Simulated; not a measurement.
**CH7Si2 radical: inputs that go wrong**

Aim: try 3 inputs for CH7Si2 radical as typed, read how each ends, and find what has to change.

The runs use an electronic-structure code, Gaussian basis; the settings change from run to run.

## 1. The relaxed structure

The geometry comes from an earlier relaxation with PBE0-D4 in a triple-zeta def2 set; it is a stationary point, not always the lowest conformer.

10 atoms, charge 0, spin multiplicity 2.

Atoms are counted from 1 here; the program's logs count them from 0.

Bond lengths: C1–Si2 1.875 Å, C1–H4 1.092 Å, C1–H5 1.092 Å, C1–H6 1.092 Å, Si2–Si3 2.328 Å, Si2–H7 1.493 Å, Si2–H8 1.490 Å, Si3–H9 1.489 Å, Si3–H10 1.490 Å. Angles: Si2–C1–H4 110.5°, Si2–C1–H5 110.7°, Si2–C1–H6 110.8°, H4–C1–H5 108.1°, H4–C1–H6 108.4°, H5–C1–H6 108.2°, C1–Si2–Si3 110.6°, C1–Si2–H7 109.9°, C1–Si2–H8 110.7°, Si3–Si2–H7 110.7°, Si3–Si2–H8 107.6°, H7–Si2–H8 107.3°, Si2–Si3–H9 115.4°, Si2–Si3–H10 114.7°, H9–Si3–H10 109.5°.

## 2. Attempt 1

in.yaml reads:

```yaml
crystal:
  periodic: [false, false, false]
  atoms:
    - {symbol: C, position_ang: [-1.005754, 0.751027, -0.947945]}
    - {symbol: Si, position_ang: [-0.240657, -0.705881, -0.049442]}
    - {symbol: Si, position_ang: [1.346392, 0.024774, 1.489637]}
    - {symbol: H, position_ang: [-1.751541, 0.407055, -1.668130]}
    - {symbol: H, position_ang: [-0.243548, 1.314562, -1.490405]}
    - {symbol: H, position_ang: [-1.493996, 1.428178, -0.244299]}
    - {symbol: H, position_ang: [0.372101, -1.644544, -1.035132]}
    - {symbol: H, position_ang: [-1.279071, -1.465856, 0.700898]}
    - {symbol: H, position_ang: [1.955937, -1.040339, 2.333131]}
    - {symbol: H, position_ang: [2.423236, 0.879825, 0.914586]}
basis:
  gaussian: {orbitals: cc-pVTZ, final_grid: {core_spheres: 1, valence_spheres: 1, degree: 1}}
magnetization: {spin_polarized: true, initial_magnetization: 1}
hamiltonian: {xc: {name: wB97M-V}}
```

Run with:

```sh
$ dft run in.yaml --threads 4 --pin off --events-out ev --progress --plain --max-ram 10444MiB
```

Log:

```text
Functional definition: wB97M-V
  name "wB97M-V"
  cite "Mardirossian & Head-Gordon, J. Chem. Phys. 144, 214110 (2016) doi:10.1063/1.4952647"
  cite "Becke, J. Chem. Phys. 107, 8554 (1997) doi:10.1063/1.475007"
  cite "Vydrov & Van Voorhis, J. Chem. Phys. 133, 244103 (2010) doi:10.1063/1.3521275"
  # Of w^i u^j: cxij and so on, Table III.
  parameter omega = 0.3/bohr
  parameter cx = 0.15
  parameter cx01 = 1.007
  parameter cx10 = 0.259
  parameter css00 = 0.443
  parameter css04 = -1.437
  parameter css10 = -4.535
  parameter css20 = -3.390
  parameter css43 = 4.278
  parameter cos00 = 1.000
  parameter cos10 = 1.358
  parameter cos20 = 2.924
  parameter cos21 = -8.812
  parameter cos60 = -1.390
  parameter cos61 = 9.142
  parameter b = 6.0
  parameter c = 0.01
  gx(w, u) = 1 - cx + cx01*u + cx10*w
  gss(w, u) = css00 + css04*u^4 + css10*w + css20*w^2 + css43*w^4*u^3
  gos(w, u) = cos00 + cos10*w + (cos20 + cos21*u)*w^2 + (cos60 + cos61*u)*w^6
  exchange = spin_sum(e_x_unif_sr(omega)*gx(b97_w, b97_u_x)) + cx*exact_x_sr(omega) + exact_x_lr(omega)
  correlation = spin_sum(e_c_pw_mod_same_spin*gss(b97_w, b97_u_same))
      + integral(e_c_pw_mod_opposite_spin*gos(b97_w_opposite, b97_u_opposite)) + vv10(b, c)
1152 factors; their error is unknown
290 factors; integrals over basis functions are off by at most 1.3e-5 eV
mean field evaluation 1: about -16901.0157 eV, gradient 2.4e1 eV
mean field evaluation 2: about -16902.1714 eV, gradient 1.8e1 eV
mean field evaluation 4: about -16903.7514 eV, gradient 3.1e-1 eV
mean field evaluation 8: about -16896.4755 eV, gradient 6.0e0 eV
mean field evaluation 16: about -16898.7137 eV, gradient 5.5e0 eV
mean field evaluation 32: about -16903.5555 eV, gradient 6.1e0 eV
a density is far from that of the atoms, so the factors are made again for it
1432 factors; integrals over basis functions are off by at most 5.6e-4 eV
302 factors; integrals over basis functions are off by at most 9.3e-6 eV
mean field evaluation 64: about -16896.4085 eV, gradient 1.2e1 eV
Error: SIGTERM received: run cancelled behind 74 evaluations of the mean field
```

It took 91 s on 4 threads of Arm Neoverse V1, shared host.

**Diagnosis.** The run was stopped at its time limit, after 74 evaluations of the mean field. What it printed up to there is unfinished. Look at the input: basis.gaussian.final_grid.core_spheres is 1; basis.gaussian.final_grid.valence_spheres is 1; basis.gaussian.final_grid.degree is 1. The quadrature can't resolve the density. What to do: restore the default grid.

## 3. Attempt 2

in.yaml reads:

```yaml
crystal:
  periodic: [false, false, false]
  atoms:
    - {symbol: C, position_ang: [-1.002179, 0.760577, -0.970400]}
    - {symbol: Si, position_ang: [-0.239649, -0.676415, -0.056445]}
    - {symbol: Si, position_ang: [1.350056, -0.014031, 1.499252]}
    - {symbol: H, position_ang: [-1.778883, 0.430273, -1.672092]}
    - {symbol: H, position_ang: [-0.240022, 1.314423, -1.454930]}
    - {symbol: H, position_ang: [-1.462268, 1.469179, -0.243098]}
    - {symbol: H, position_ang: [0.340575, -1.609230, -1.019423]}
    - {symbol: H, position_ang: [-1.258521, -1.446689, 0.637901]}
    - {symbol: H, position_ang: [1.968596, -1.070428, 2.400028]}
    - {symbol: H, position_ang: [2.454388, 0.866997, 0.878152]}
basis:
  gaussian: {orbitals: 6-31G}
magnetization: {spin_polarized: true, initial_magnetization: 4}
hamiltonian: {xc: {name: wB97M-V}}
output: {forces: true}
```

Same command.

Log:

```text
Error: a molecule whose nuclei and cores have a total charge of 41 cannot have a net charge of 0 together with 4 unpaired electrons
```

Wall time 0.05 s (4 threads of Arm Neoverse V1, shared host).

**Diagnosis.** The program refused the input. The number of unpaired electrons doesn't fit the electron count. Its coordinates are also moved off the relaxed structure. Fix: make charge and initial_magnetization agree: an even electron count takes an even number of unpaired electrons.

## 4. Attempt 3

in.yaml reads:

```yaml
crystal:
  periodic: [false, false, false]
  atoms:
    - {symbol: C, position_ang: [-1.005754, 0.751027, -0.947945]}
    - {symbol: Si, position_ang: [-0.240657, -0.705881, -0.049442]}
    - {symbol: Si, position_ang: [1.346392, 0.024774, 1.489637]}
    - {symbol: H, position_ang: [-1.751541, 0.407055, -1.668130]}
    - {symbol: H, position_ang: [-0.243548, 1.314562, -1.490405]}
    - {symbol: H, position_ang: [-1.493996, 1.428178, -0.244299]}
    - {symbol: H, position_ang: [0.372101, -1.644544, -1.035132]}
    - {symbol: H, position_ang: [-1.279071, -1.465856, 0.700898]}
    - {symbol: H, position_ang: [1.955937, -1.040339, 2.333131]}
    - {symbol: H, position_ang: [2.423236, 0.879825, 0.914586]}
basis:
  gaussian: {orbitals: ANO-RCC-VTZP, final_grid: {core_spheres: 1, valence_spheres: 1, degree: 1}}
magnetization: {spin_polarized: true, initial_magnetization: 1}
hamiltonian: {xc: {name: r2SCAN}}
output: {forces: true}
```

Same command.

Log (excerpt; [...] marks lines left out):

```text
Functional definition: r2SCAN
  name "r2SCAN"
  cite "Furness, Kaplan, Ning, Perdew & Sun, J. Phys. Chem. Lett. 11, 8208 (2020) doi:10.1021/acs.jpclett.0c02405"
  cite "Furness, Kaplan, Ning, Perdew & Sun, J. Phys. Chem. Lett. 11, 9248 (2020) doi:10.1021/acs.jpclett.0c03077"
  parent r2scan
[...]
1310 factors; their error is unknown
[...]
a density is far from that of the atoms, so the factors are made again for it
2236 factors; integrals over basis functions are off by at most 2.0e-5 eV
[...]
mean field -17232.33752431 eV, -633.2767235204 hartree, gradient 2.3e-5 eV, S^2 3.331594; 3 other end points of the search recorded, 0 dependent functions left out
[...]
reference -17232.33752895 eV, -633.2767236911 hartree; 21, 20 occupied and 175, 176 virtual orbitals, 2236 factors
Total energy: -17232.33752895 eV, -633.2767236911 hartree
Relativity: scalar
Atom 0 at    -1.005754     0.751027    -0.947945 Å, force   -39.466131   -59.007530     3.187089 eV/Å
Atom 1 at    -0.240657    -0.705881    -0.049442 Å, force    25.624056    97.121224   -34.721138 eV/Å
Atom 2 at     1.346392     0.024774     1.489637 Å, force   -21.231007    30.290994   -13.217168 eV/Å
Atom 3 at    -1.751541     0.407055    -1.668130 Å, force    19.100385     1.201427    12.561348 eV/Å
Atom 4 at    -0.243548     1.314562    -1.490405 Å, force    14.266112    33.936006    -2.890278 eV/Å
Atom 5 at    -1.493996     1.428178    -0.244299 Å, force     8.153417    21.960078    -0.619382 eV/Å
Atom 6 at     0.372101    -1.644544    -1.035132 Å, force    -1.646781   -39.732033    10.577640 eV/Å
Atom 7 at    -1.279071    -1.465856     0.700898 Å, force    -8.085732   -46.125919    18.945810 eV/Å
Atom 8 at     1.955937    -1.040339     2.333131 Å, force     1.619553   -48.222978    23.345843 eV/Å
Atom 9 at     2.423236     0.879825     0.914586 Å, force     1.666127     8.578731   -17.169764 eV/Å
Dipole moment:    -0.768503     1.589138    -1.484364 e Å
```

Run time: 89 s. Hardware: 4 threads of Arm Neoverse V1, shared host; peak memory 0.96 GiB.

Diagnosis: It ended without an error, which proves nothing about the input. The integration grid is far too coarse. Its energy carries the error of the grid. Cure: drop final_grid and take the default grid.

## 5. Summary

```csv
attempt,level,ended,cause,time
1,wB97M-V/cc-pVTZ,timeout,the time limit,91 s
2,wB97M-V/6-31G,refused,the number of unpaired electrons doesn't fit the electron count,0.05 s
3,r2SCAN/ANO-RCC-VTZP,converged,the integration grid is far too coarse,89 s
```

In words: 1 timeout, 1 refused, 1 converged. A refusal costs next to no computing time. The dangerous case is the input that converges on a wrong geometry, charge, spin, basis or grid: often only a look at the input shows it.
